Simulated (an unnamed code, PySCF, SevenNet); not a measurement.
## Ladder of methods for the bulk modulus B0 of zinc-blende GaP

Reference value: 89.6 GPa (measured, 0 K value with the zero-point phonon effect removed; as tabulated in Mejia-Rodriguez and Trickey (2018), arXiv:1807.09216).

What do SevenNet-l3i5, LDA, PBE, PBEsol, PBE-D4, r²SCAN, r²SCAN+rVV10, LC-ωPBE, r²SCAN0, Hartree–Fock, MP2, CCSD(T) give, and how far is each from the reference?


```json
[
 {"level (code)": "SevenNet-l3i5", "value (GPa)": "72.5", "cell (Å³/atom)": "20.86", "error (%)": "-19.1"},
 {"level (code)": "LDA (unnamed code)", "value (GPa)": "90.0", "cell (Å³/atom)": "19.59", "error (%)": "+0.4"},
 {"level (code)": "PBE (unnamed code)", "value (GPa)": "76.7", "cell (Å³/atom)": "20.87", "error (%)": "-14.4"},
 {"level (code)": "PBEsol (unnamed code)", "value (GPa)": "84.9", "cell (Å³/atom)": "20.11", "error (%)": "-5.2"},
 {"level (code)": "PBE-D4 (unnamed code)", "value (GPa)": "85.8", "cell (Å³/atom)": "20.05", "error (%)": "-4.2"},
 {"level (code)": "r²SCAN (unnamed code)", "value (GPa)": "87.7", "cell (Å³/atom)": "20.25", "error (%)": "-2.1"},
 {"level (code)": "r²SCAN+rVV10 (unnamed code)", "value (GPa)": "90.1", "cell (Å³/atom)": "20.08", "error (%)": "+0.6"},
 {"level (code)": "LC-ωPBE (unnamed code)", "value (GPa)": "108", "cell (Å³/atom)": "19.47", "error (%)": "+21"},
 {"level (code)": "r²SCAN0 (unnamed code)", "value (GPa)": "94.7", "cell (Å³/atom)": "20.05", "error (%)": "+5.7"},
 {"level (code)": "Hartree–Fock (unnamed code)", "value (GPa)": "93.5", "cell (Å³/atom)": "21.35", "error (%)": "+4.4"},
 {"level (code)": "MP2 (PySCF)", "value (GPa)": "90.4 ± 3", "cell (Å³/atom)": "20.71", "error (%)": "+0.9"},
 {"level (code)": "CCSD(T) (PySCF)", "value (GPa)": "85.5 ± 3", "cell (Å³/atom)": "21.02", "error (%)": "-4.6"}
]
```

Once the reference is moved by up to 5.0 % (a margin picked here for doubts on the reference and the settings) and values within 1.7 % count as equal, the nearest can be LDA (+0.4 %), r²SCAN+rVV10 (+0.6 %), MP2 (+0.9 %), r²SCAN (-2.1 %), PBE-D4 (-4.2 %), Hartree–Fock (+4.4 %), CCSD(T) (-4.6 %), PBEsol (-5.2 %) or r²SCAN0 (+5.7 %). By the same margin the farthest can be LC-ωPBE (+21 %) or SevenNet-l3i5 (-19.1 %).

A ± on a computed value is a rough bar: the spread of its extrapolation, a floor set from checks against published values, or a statistical error. MP2 and CCSD(T) here use pseudopotentials and leave the Ga 3d shell uncorrelated; the bars don't cover what that changes, so their differences from the measured value aren't those of the methods alone. Each level is taken at its own relaxed cell. Cutoffs and k meshes differ between the levels. The unnamed code's density-functional and Hartree–Fock values are scalar-relativistic unless marked +SOC, with PAW data made under PBE.

Machine-learned potentials (SevenNet-l3i5) are trained on DFT data: a solid inside that data is no test of them.

Differences are worked out from the printed values.

The unnamed code is a program for electronic structure.
